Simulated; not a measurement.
# C3H4F2O: a spread of methods and bases

Aim: run C3H4F2O under a spread of inputs, and see what each costs and gives.

Method: the settings change from run to run; program: unnamed code, Gaussian basis.

### Step 1. The molecule

The geometry comes from an earlier relaxation with PBE0-D4 in a triple-zeta def2 set; it is a stationary point, not always the lowest conformer.

SMILES `FC(F)C1CO1`, 10 atoms, charge 0, spin multiplicity 1.

Atoms are counted from 1 here; the program's logs count them from 0.

Bond lengths: F1–C2 1.355 Å, C2–F3 1.357 Å, C2–C4 1.496 Å, C2–H7 1.095 Å, C4–C5 1.456 Å, C4–O6 1.412 Å, C4–H8 1.088 Å, C5–O6 1.418 Å, C5–H9 1.086 Å, C5–H10 1.087 Å. Angles: F1–C2–F3 107.2°, F1–C2–C4 110.2°, F1–C2–H7 108.4°, F3–C2–C4 109.6°, F3–C2–H7 109.0°, C4–C2–H7 112.3°, C2–C4–C5 119.8°, C2–C4–O6 115.0°, C2–C4–H8 114.7°, C5–C4–O6 59.2°, C5–C4–H8 120.2°, O6–C4–H8 116.1°, C4–C5–O6 58.8°, C4–C5–H9 119.0°, C4–C5–H10 119.6°, O6–C5–H9 115.6°, O6–C5–H10 115.4°, H9–C5–H10 115.9° and more.

As a file:

```mol
C3H4F2O
  3D, bonds by distance, orders not assigned

 10 10  0  0  0  0  0  0  0  0999 V2000
    0.0754   -2.1588    0.7711 F   0  0
    0.5775   -1.0489    0.1785 C   0  0
    1.1653   -1.4425   -0.9796 F   0  0
   -0.5233   -0.0811   -0.1201 C   0  0
   -0.2379    1.3464   -0.1657 C   0  0
   -0.8825    0.7623    0.9536 O   0  0
    1.3393   -0.6200    0.8379 H   0  0
   -1.3464   -0.4932   -0.7004 H   0  0
   -0.8602    1.9875   -0.7832 H   0  0
    0.7759    1.6972    0.0109 H   0  0
  1  2  8  0
  2  3  8  0
  2  4  8  0
  4  5  8  0
  5  6  8  0
  2  7  8  0
  4  8  8  0
  5  9  8  0
  5 10  8  0
  4  6  8  0
M  END
```

### Step 2. HF/cc-pVDZ

Set apart from the defaults: unrestricted orbitals, a point charge of 2.00 e beside it, high accuracy.

in.yaml

```yaml
crystal:
  periodic: [false, false, false]
  atoms:
    - {symbol: F, position_ang: [0.075441, -2.158801, 0.771103]}
    - {symbol: C, position_ang: [0.577462, -1.048858, 0.178538]}
    - {symbol: F, position_ang: [1.165273, -1.442521, -0.979635]}
    - {symbol: C, position_ang: [-0.523281, -0.081064, -0.120061]}
    - {symbol: C, position_ang: [-0.237938, 1.346372, -0.165710]}
    - {symbol: O, position_ang: [-0.882465, 0.762314, 0.953590]}
    - {symbol: H, position_ang: [1.339278, -0.620020, 0.837879]}
    - {symbol: H, position_ang: [-1.346379, -0.493216, -0.700422]}
    - {symbol: H, position_ang: [-0.860213, 1.987474, -0.783196]}
    - {symbol: H, position_ang: [0.775921, 1.697216, 0.010914]}
basis:
  gaussian: {orbitals: cc-pVDZ, point_charges: [{charge: 2.00, position_ang: [4.283, -0.784, 0.078]}]}
magnetization: {spin_polarized: true, initial_magnetization: 0}
hamiltonian: {xc: {name: HF}}
accuracy: high
output: {forces: true}
```

Command:

```sh
$ dft run in.yaml --threads 2 --pin off --events-out ev --progress --plain --max-ram 32768MiB --backend cpu
```

Output, cut to the lines that bear on the results:

```text
Functional definition: HF
  name "HF"
  cite "Fock, Z. Phys. 61, 126 (1930) doi:10.1007/BF01340294"
  parent pbe
[...]
2447 factors; integrals over basis functions are off by at most 3.6e-9 eV
[...]
mean field -10602.79256666 eV, -389.6454399938 hartree, gradient 2.8e-8 eV, S^2 0.000000; 0 other end points of the search recorded, 0 dependent functions left out
[...]
reference -10602.79256666 eV, -389.6454399938 hartree; 24, 24 occupied and 80, 80 virtual orbitals, 2447 factors
Total energy: -10602.79256666 eV, -389.6454399938 hartree
Atom 0 at     0.075441    -2.158801     0.771103 Å, force     1.023830     1.116518    -0.628156 eV/Å
Atom 1 at     0.577462    -1.048858     0.178538 Å, force    -2.035552    -1.157048     0.453185 eV/Å
Atom 2 at     1.165273    -1.442521    -0.979635 Å, force     0.800498     0.052469     0.260171 eV/Å
Atom 3 at    -0.523281    -0.081064    -0.120061 Å, force    -0.364207     0.647022     0.374681 eV/Å
Atom 4 at    -0.237938     1.346372    -0.165710 Å, force    -0.555760    -0.199409     0.307969 eV/Å
Atom 5 at    -0.882465     0.762314     0.953590 Å, force     0.920325    -0.318870    -1.060876 eV/Å
Atom 6 at     1.339278    -0.620020     0.837879 Å, force     0.162265     0.049318     0.136458 eV/Å
Atom 7 at    -1.346379    -0.493216    -0.700422 Å, force     0.192580    -0.084231     0.127837 eV/Å
Atom 8 at    -0.860213     1.987474    -0.783196 Å, force     0.155281    -0.048134     0.115537 eV/Å
Atom 9 at     0.775921     1.697216     0.010914 Å, force    -0.073450     0.149195     0.059153 eV/Å
Dipole moment:    -0.321928     0.504211    -0.292638 e Å
```

Wall time 8 s (2 threads, shared host); peak memory 0.52 GiB.

Largest force 2.385 eV/Å, dipole 3.20 D, ⟨S²⟩ 0.000.

### Step 3. wPBEh/ANO-RCC-VTZP

Options: density fitting with cc-pVTZ-jkfit.

Changes to in.yaml since step 2:

```diff
@@ -14,6 +14,3 @@
 basis:
-  gaussian: {orbitals: cc-pVDZ, point_charges: [{charge: 2.00, position_ang: [4.283, -0.784, 0.078]}]}
-magnetization: {spin_polarized: true, initial_magnetization: 0}
-hamiltonian: {xc: {name: HF}}
-accuracy: high
-output: {forces: true}
+  gaussian: {orbitals: ANO-RCC-VTZP, fitting: {mean_field: cc-pVTZ-jkfit}}
+hamiltonian: {xc: {name: wPBEh}}
```

Launched as before.

Output, cut to the lines that bear on the results:

```text
Functional definition: wPBEh
  name "wPBEh"
  cite "Heyd, Scuseria & Ernzerhof, J. Chem. Phys. 118, 8207 (2003) doi:10.1063/1.1564060"
  cite "Krukau, Vydrov, Izmaylov & Scuseria, J. Chem. Phys. 125, 224106 (2006) doi:10.1063/1.2404663"
  cite "Heyd & Scuseria, J. Chem. Phys. 120, 7274 (2004) doi:10.1063/1.1668634"
  cite "Ernzerhof & Perdew, J. Chem. Phys. 109, 3313 (1998) doi:10.1063/1.476928"
  cite "Perdew, Burke & Ernzerhof, Phys. Rev. Lett. 77, 3865 (1996) doi:10.1103/PhysRevLett.77.3865"
  parent pbe
[...]
594 factors; integrals over basis functions are off by at most 4.0e-1 eV
594 factors; integrals over basis functions are off by at most 1.3e-6 eV
[...]
mean field -10657.96925228 eV, -391.6731457902 hartree, gradient 7.2e-5 eV, S^2 0.000000; 0 other end points of the search recorded, 0 dependent functions left out
reference -10657.96932435 eV, -391.6731484388 hartree; 24, 24 occupied and 212, 212 virtual orbitals, 594 factors
Total energy: -10657.96932435 eV, -391.6731484388 hartree
Relativity: scalar
```

It took 10 s on 2 threads, shared host; peak memory 0.69 GiB.

### Step 4. SVWN5/def2-SVPD

This run has coordinates scaled by 1.12.

in.yaml

```yaml
crystal:
  periodic: [false, false, false]
  atoms:
    - {symbol: F, position_ang: [0.084494, -2.417857, 0.863635]}
    - {symbol: C, position_ang: [0.646758, -1.174721, 0.199963]}
    - {symbol: F, position_ang: [1.305106, -1.615623, -1.097191]}
    - {symbol: C, position_ang: [-0.586075, -0.090792, -0.134468]}
    - {symbol: C, position_ang: [-0.266490, 1.507937, -0.185595]}
    - {symbol: O, position_ang: [-0.988361, 0.853792, 1.068021]}
    - {symbol: H, position_ang: [1.499992, -0.694422, 0.938424]}
    - {symbol: H, position_ang: [-1.507944, -0.552402, -0.784473]}
    - {symbol: H, position_ang: [-0.963438, 2.225971, -0.877180]}
    - {symbol: H, position_ang: [0.869032, 1.900882, 0.012223]}
basis:
  gaussian: {orbitals: def2-SVPD}
hamiltonian: {xc: {name: SVWN5}}
```

The command is unchanged.

Output:

```text
Functional definition: SVWN5
  name "SVWN5"
  cite "Dirac, Proc. Camb. Phil. Soc. 26, 376 (1930) doi:10.1017/S0305004100016108"
  cite "Slater, Phys. Rev. 81, 385 (1951) doi:10.1103/PhysRev.81.385"
  cite "Vosko, Wilk & Nusair, Can. J. Phys. 58, 1200 (1980) doi:10.1139/p80-159"
  exchange = slater_x
  correlation = vwn5_c
1318 factors; their error is unknown
mean field evaluation 1: about -10563.0743 eV, gradient 4.8e1 eV
mean field evaluation 2: about -10542.3340 eV, gradient 1.1e2 eV
mean field evaluation 4: about -10567.6591 eV, gradient 7.6e0 eV
mean field evaluation 8: about -10567.7663 eV, gradient 9.2e-2 eV
mean field evaluation 16: about -10567.6777 eV, gradient 3.2e-4 eV
mean field -10567.67770026 eV, -388.3549924555 hartree, gradient 7.3e-5 eV, S^2 0.000000; 0 other end points of the search recorded, 0 dependent functions left out
reference -10567.67774523 eV, -388.3549941078 hartree; 24, 24 occupied and 137, 137 virtual orbitals, 1318 factors
Total energy: -10567.67774523 eV, -388.3549941078 hartree
```

It took 2 s on 2 threads, shared host.

### Step 5. PBE0-DH/cc-pVTZ-DK

This run has multiplicity 3, atoms shaken by 0.15 Å, high accuracy.

in.yaml

```yaml
crystal:
  periodic: [false, false, false]
  atoms:
    - {symbol: F, position_ang: [0.264390, -2.560729, 0.606083]}
    - {symbol: C, position_ang: [0.641382, -1.137386, 0.280746]}
    - {symbol: F, position_ang: [1.002535, -1.260515, -0.699998]}
    - {symbol: C, position_ang: [-0.599998, -0.248817, 0.089047]}
    - {symbol: C, position_ang: [-0.229880, 1.487410, -0.400033]}
    - {symbol: O, position_ang: [-0.798606, 1.014985, 0.809234]}
    - {symbol: H, position_ang: [1.157862, -0.676388, 0.764998]}
    - {symbol: H, position_ang: [-1.525688, -0.360016, -0.751847]}
    - {symbol: H, position_ang: [-1.022996, 1.988098, -0.735369]}
    - {symbol: H, position_ang: [0.396013, 1.677764, 0.174522]}
basis:
  gaussian: {orbitals: cc-pVTZ-DK}
magnetization: {spin_polarized: true, initial_magnetization: 2}
hamiltonian: {xc: {name: PBE0-DH}}
accuracy: high
output: {forces: true}
```

The command is unchanged.

Output, cut to the lines that bear on the results:

```text
Functional definition: PBE0-DH
  name "PBE0-DH"
  cite "Brémond & Adamo, J. Chem. Phys. 135, 024106 (2011) doi:10.1063/1.3604569"
  cite "Perdew, Burke & Ernzerhof, Phys. Rev. Lett. 77, 3865 (1996) doi:10.1103/PhysRevLett.77.3865"
[...]
4266 factors; integrals over basis functions are off by at most 2.8e-8 eV
[...]
mean field -10636.33499440 eV, -390.8781014772 hartree, gradient 8.0e-8 eV, S^2 2.012719; 0 other end points of the search recorded, 0 dependent functions left out
6 core orbitals not correlated: weight in the atoms' cores, before any rotation towards them, 1.000 or more for the frozen orbitals, at most 0.000 for the correlated occupied ones
reference -10636.33499597 eV, -390.8781015352 hartree; 19, 17 occupied and 211, 213 virtual orbitals, 4266 factors
second order -39.26154606 eV of doubles, -0.00000000 eV of singles
[...]
Relativity: scalar
Atom 0 at     0.264390    -2.560729     0.606083 Å, force     0.501641     2.083539     1.471423 eV/Å
Atom 1 at     0.641382    -1.137386     0.280746 Å, force   -23.507137    -5.498794    13.795804 eV/Å
Atom 2 at     1.002535    -1.260515    -0.699998 Å, force    12.411483    -4.249038   -29.378129 eV/Å
Atom 3 at    -0.599998    -0.248817     0.089047 Å, force    -6.129516    -2.442364     2.788671 eV/Å
Atom 4 at    -0.229880     1.487410    -0.400033 Å, force    -7.656838     0.215428    -5.370595 eV/Å
Atom 5 at    -0.798606     1.014985     0.809234 Å, force    -0.862896    -6.516039    -0.711640 eV/Å
Atom 6 at     1.157862    -0.676388     0.764998 Å, force    10.865250     7.959918    12.543932 eV/Å
Atom 7 at    -1.525688    -0.360016    -0.751847 Å, force     3.285999    -0.263649     2.203866 eV/Å
Atom 8 at    -1.022996     1.988098    -0.735369 Å, force    -1.985011     2.764563    -3.023461 eV/Å
Atom 9 at     0.396013     1.677764     0.174522 Å, force    13.077024     5.946436     5.680130 eV/Å
Dipole moment:     0.184640     0.449245    -0.288788 e Å
```

It took 3.3 min on 2 threads, shared host; peak memory 2.1 GiB.

Largest force 32.174 eV/Å, dipole 2.71 D, ⟨S²⟩ 2.013.

### Step 6. wB97X-V/def2-SVPD

Options: charge +1, multiplicity 2, atoms shaken by 0.03 Å, finite nuclei.

in.yaml

```yaml
crystal:
  periodic: [false, false, false]
  atoms:
    - {symbol: F, position_ang: [0.013575, -2.135254, 0.778851]}
    - {symbol: C, position_ang: [0.570889, -1.020915, 0.230907]}
    - {symbol: F, position_ang: [1.168274, -1.453183, -0.984814]}
    - {symbol: C, position_ang: [-0.570124, -0.086969, -0.090672]}
    - {symbol: C, position_ang: [-0.215407, 1.331386, -0.113160]}
    - {symbol: O, position_ang: [-0.860792, 0.764964, 0.956393]}
    - {symbol: H, position_ang: [1.369174, -0.571893, 0.795466]}
    - {symbol: H, position_ang: [-1.356292, -0.491445, -0.665105]}
    - {symbol: H, position_ang: [-0.866219, 2.019506, -0.785461]}
    - {symbol: H, position_ang: [0.804465, 1.703620, 0.025885]}
basis:
  gaussian: {orbitals: def2-SVPD, nuclear_model: gaussian}
total_charge: 1
magnetization: {spin_polarized: true, initial_magnetization: 1}
hamiltonian: {xc: {name: wB97X-V}}
```

Same command.

Output, cut to the lines that bear on the results:

```text
Functional definition: wB97X-V
  name "wB97X-V"
  cite "Mardirossian & Head-Gordon, Phys. Chem. Chem. Phys. 16, 9904 (2014) doi:10.1039/C3CP54374A"
  cite "Becke, J. Chem. Phys. 107, 8554 (1997) doi:10.1063/1.475007"
  cite "Vydrov & Van Voorhis, J. Chem. Phys. 133, 244103 (2010) doi:10.1063/1.3521275"
[...]
      + integral(e_c_pw_opposite_spin*poly(b97_u_opposite, cos0, cos1)) + vv10(b, c)
1318 factors; their error is unknown
491 factors; integrals over basis functions are off by at most 1.5e-5 eV
[...]
mean field -10633.46891827 eV, -390.7727751224 hartree, gradient 4.0e-5 eV, S^2 0.754642; 2 other end points of the search recorded, 0 dependent functions left out
reference -10633.46891589 eV, -390.7727750347 hartree; 24, 23 occupied and 137, 138 virtual orbitals, 1318 factors
Total energy: -10633.46891589 eV, -390.7727750347 hartree
```

Run time: 62 s. Hardware: 2 threads, shared host; peak memory 0.95 GiB.

⟨S²⟩ 0.755.

(Part 1 of 2 ends here.)
